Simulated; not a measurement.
# B₂+ (doublet): trial inputs and their diagnosis

3 inputs are run for B₂+ (doublet) as typed; the log has to tell whether the result can be used and what must change.

Method: the settings change from run to run; program: unnamed code, Gaussian basis.

11 further runs of the same task are left out: 1 for a known fault of the program, 3 that didn't finish, 7 set aside as unsound or not needed.

## Step 1: The system

The geometry is a PBE0/def2-TZVP stationary point (not a proven minimum) of the parent state, kept for this charge and spin.

2 atoms, charge 1, spin multiplicity 2.

Atoms are counted from 1 here; the program's logs count them from 0.

Bond lengths: B1–B2 1.641 Å.

## Step 2: Attempt 1

Input file in.yaml:

```yaml
crystal:
  periodic: [false, false, false]
  atoms:
    - {symbol: B, position_ang: [0.000000, 0.000000, 0.000000]}
    - {symbol: B, position_ang: [0.000000, 0.000000, 1.640578]}
basis:
  gaussian: {orbitals: 6-31G}
total_charge: 1
magnetization: {spin_polarized: false, initial_magnetization: 1}
correlation: {active_space: {ras: {orbitals: [2, 1, 13], electrons: 25, max_holes: 2, max_particles: 2}, fixed_orbitals: true}}
output: {forces: true}
```

Command:

```
$ dft run in.yaml --threads 1 --pin off --events-out ev --progress --plain --max-ram 2176MiB
```

Log:

```text
Functional definition: HF
  name "HF"
  cite "Fock, Z. Phys. 61, 126 (1930) doi:10.1007/BF01340294"
  parent pbe
  exchange = exact_x
  correlation = 0
252 factors; integrals over basis functions are off by at most 1.7e-4 eV
mean field evaluation 1: about -1326.2079 eV, gradient 4.2e0 eV
mean field evaluation 2: about -1326.2112 eV, gradient 4.3e0 eV
mean field evaluation 4: about -1326.3545 eV, gradient 4.0e-1 eV
mean field evaluation 8: about -1326.3558 eV, gradient 2.1e-4 eV
mean field evaluation 16: about -1326.7384 eV, gradient 1.5e-1 eV
mean field evaluation 32: about -1326.3558 eV, gradient 3.4e-4 eV
mean field evaluation 64: about -1326.7458 eV, gradient 1.3e-1 eV
mean field evaluation 96: about -1326.7425 eV, gradient 5.9e-4 eV
mean field -1326.74631895 eV, -48.7570279203 hartree, gradient 9.7e-6 eV, S^2 0.750000; 11 other end points of the search recorded, 0 dependent functions left out
reference -1326.74631895 eV, -48.7570279203 hartree; 5, 4 occupied and 13, 14 virtual orbitals, 252 factors
Error: 25 electrons in 16 orbitals form no window around the highest filled level of the reference
```

Wall time 0.18 s (1 thread of Arm Neoverse V1, shared host).

What is wrong: The run stopped with an error. The electron count of the restricted space is wrong. To mend it, count the correlated electrons again.

## Step 3: Attempt 2

Input file in.yaml:

```yaml
crystal:
  periodic: [false, false, false]
  atoms:
    - {symbol: B, position_ang: [0.000000, 0.000000, 0.000000]}
    - {symbol: B, position_ang: [0.000000, 0.000000, 1.640578]}
basis:
  gaussian: {orbitals: cc-pVDZ}
total_charge: 1
magnetization: {spin_polarized: false, initial_magnetization: 1}
correlation: {method: fic_mrcisd_q, electrons: valence, active_space: {window: {electrons: 4, orbitals: 3}}}
accuracy: high
```

The command is unchanged.

Log:

```text
Functional definition: HF
  name "HF"
  cite "Fock, Z. Phys. 61, 126 (1930) doi:10.1007/BF01340294"
  parent pbe
  exchange = exact_x
  correlation = 0
528 factors; integrals over basis functions are off by at most 3.1e-9 eV
mean field evaluation 1: about -1326.6781 eV, gradient 4.2e0 eV
mean field evaluation 2: about -1326.6796 eV, gradient 4.2e0 eV
mean field evaluation 4: about -1326.8222 eV, gradient 3.5e-1 eV
mean field evaluation 8: about -1326.8233 eV, gradient 6.1e-8 eV
mean field evaluation 16: about -1327.1467 eV, gradient 5.5e-2 eV
mean field evaluation 32: about -1327.1544 eV, gradient 1.4e-7 eV
mean field evaluation 64: about -1326.8239 eV, gradient 4.4e-4 eV
mean field evaluation 96: about -1325.0886 eV, gradient 1.1e1 eV
mean field evaluation 128: about -1327.1474 eV, gradient 2.0e-1 eV
mean field -1327.15437971 eV, -48.7720238766 hartree, gradient 2.7e-9 eV, S^2 0.750000; 12 other end points of the search recorded, 0 dependent functions left out
reference -1327.14700739 eV, -48.7717529489 hartree; 5, 4 occupied and 23, 24 virtual orbitals, 528 factors
Error: 4 electrons in 3 orbitals form no window around the highest filled level of the reference
```

Run time: 0.39 s. Hardware: 1 thread of Arm Neoverse V1, shared host.

Diagnosis: The run stopped with an error. The active window can't be built from these electrons and orbitals. Cure: choose counts that fit the spin, the electrons and the basis.

## Step 4: Attempt 3

Input file in.yaml:

```yaml
crystal:
  periodic: [false, false, false]
  atoms:
    - {symbol: B, position_ang: [0.000000, 0.000000, 0.000000]}
    - {symbol: B, position_ang: [0.000000, 0.000000, 0.868194]}
basis:
  gaussian: {orbitals: cc-pVTZ-DK}
total_charge: 1
magnetization: {spin_polarized: true, initial_magnetization: 1}
hamiltonian: {pseudopotentials: {relativity: scalar}}
correlation: {method: ccsd, electrons: all, diis_vectors: 12}
```

The command is unchanged.

Log, cut to the lines that bear on the results:

```text
Functional definition: HF
  name "HF"
  cite "Fock, Z. Phys. 61, 126 (1930) doi:10.1007/BF01340294"
  parent pbe
[...]
354 factors; integrals over basis functions are off by at most 7.2e-4 eV
[...]
mean field -1307.44421622 eV, -48.0476887287 hartree, gradient 1.3e-6 eV, S^2 0.758898; 6 other end points of the search recorded, 0 dependent functions left out
determinant -1307.44421622 eV, -48.0476887287 hartree, with singles and doubles -1311.51554817 eV, -48.1973074180 hartree
determinant -1304.88249581 eV, -47.9535472401 hartree, with singles and doubles -1308.74323344 eV, -48.0954267309 hartree
determinant -1304.78653984 eV, -47.9500209232 hartree, with singles and doubles -1308.64110633 eV, -48.0916736289 hartree
reference -1307.44421622 eV, -48.0476887287 hartree; 5, 4 occupied and 55, 56 virtual orbitals, 354 factors
second order -3.44902108 eV of doubles, -0.00000000 eV of singles
cycle   1  -4.04204386 eV  change   -4.5e-1 eV  update   1.5e-2
[...]
cycle   8  -4.05538921 eV  change    8.3e-7 eV  update   1.1e-5
Total energy: -1311.49960544 eV, -48.1967215334 hartree
Relativity: scalar
```

It took 1.6 s on 1 thread of Arm Neoverse V1, shared host.

Diagnosis: The run converged, which proves nothing about the input. The coordinates are scaled by the bohr-ångström factor. The shortest distance is 0.87 Å, against 1.64 Å in the geometry of step 1. Its energy belongs to another geometry. Cure: restore the coordinates in ångström.

## Step 5: Summary

```csv
attempt,level,ended,cause,time
1,CISD/6-31G,stopped by an error,the electron count of the restricted space is wrong,0.18 s
2,"MRCISD+Q(4,3)/cc-pVDZ",stopped by an error,the active window can't be built from these electrons and orbitals,0.39 s
3,CCSD on UHF/cc-pVTZ-DK,converged,the coordinates are scaled by the bohr-ångström factor,1.6 s
```

2 stopped by an error, 1 converged. The input that converges on a wrong geometry or spin is the dangerous one: no error points at it, so geometry and ⟨S²⟩ have to be checked.
